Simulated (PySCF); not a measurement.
# Computed NMR parameters against published values

Bonds (- single, = double, # triple, : aromatic): C1-F2 1.364 Å. C1 carries H3, H4, H5.

What is known from experiment: σ $^{13}$C C1 116.8; σ $^{19}$F F2 471.0; σ $^{1}$H H3/H4/H5 26.64 ppm (measured; gas, zero density; Jackowski, Slowinski, Molecules 2023, 28, 1499).
δ $^{13}$C C1 71.6; δ $^{1}$H H3/H4/H5 4.27 ppm (measured; solution, not stated per compound (mostly CDCl3 or CCl4); Pretsch, Buehlmann, Badertscher, Structure Determination of Organic Compounds, 4th ed. (2009)).

PySCF 2.14.0 with density-fitted response routines calculation with geometry from GFN2-xTB and shielding tensors at PBE0/pcSseg-1 (GIAO); equivalent nuclei averaged, one computed conformer, gas phase, no relativistic terms.

Question: How close does the calculation come?

Answer: 
Reference values: measured (gas, zero density; Jackowski, Slowinski, Molecules 2023, 28, 1499).
| atoms | quantity | reference | computed |
| --- | --- | --- | --- |
| C1 | σ $^{13}$C | 116.8 | 113.9 |
| F2 | σ $^{19}$F | 471.0 | 464.5 |
| H3/H4/H5 | σ $^{1}$H | 26.64 | 27.10 |

Reference values: measured (solution, not stated per compound (mostly CDCl3 or CCl4); Pretsch, Buehlmann, Badertscher, Structure Determination of Organic Compounds, 4th ed. (2009)).
```json
{"atoms": "C1", "quantity": "δ $^{13}$C", "reference": "71.6", "computed": "73.0", "computed, scaled": "69.2"}
{"atoms": "H3/H4/H5", "quantity": "δ $^{1}$H", "reference": "4.27", "computed": "4.61", "computed, scaled": "4.46"}
```

Absolute shieldings are compared as such; zero-point and thermal motion, absent here, lowers them by some tenths of a ppm for H, a few ppm for C and up to about 10 ppm for F.

Computed shifts are σ(ref) − σ with the named reference compound (TMS for H and C) calculated as an isolated molecule at the same level. The measured values may be among those fitted. Expected solution values come from regression of measured δ (H and C: mostly CDCl3, vs TMS) on computed σ: $^{13}$C (scatter 2.1 ppm rms, 2.3 ppm with the 2 outliers that the fit left out); $^{1}$H (scatter 0.16 ppm rms, 0.17 ppm with the 2 outliers that the fit left out). Occasional misses reach two or three times the rms, and more in compound classes unlike the fitted ones.

5 of the 46 published NMR values on file for this molecule are compared. The rest: values from further sources, other calculations.

Cost: the PBE0/pcSseg-1 NMR shielding run behind this (5 atoms in its input) took 2.2 s (wall time) on one thread (processor not recorded).
